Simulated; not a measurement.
TiAl (L1₀): measured values beside static-lattice DFT from the program (plane waves, PAW), each functional on its own relaxed cell.

Basis and source of the measured values:
- c, ΔH_f: temperature not stated; as given in Rajendra R. Zope, Y. Mishin, Physical review. B, Condensed matter (2003), arXiv:cond-mat/0306298

```
quantity        measured    PBE  PBEsol  r²SCAN
--------------  --------  -----  ------  ------
c (Å)              4.077  4.077   4.039   4.067
ΔH_f (eV/atom)     -0.38  -0.40   -0.40   -0.44
```

Where the basis is not the static lattice, differences also hold thermal and zero-point effects, which the calculations leave out.

All cells were relaxed under the symmetry of their starts (and spin orders); stability against distortions was not tested throughout. Named crystals with no word on spin ran without spin polarisation.

Potentials: the earlier of the program's two PAW sets. The files were generated under PBE; for other functionals the program regenerates the frozen cores, and for LDA and PBEsol the local potential too.

The program is a plane-wave DFT code.

Formation energies count from the lowest solids of the elements computed at the same level: fcc Al and, for Ti, the ω phase (P6/mmm), not the hcp phase that is stable at room temperature.
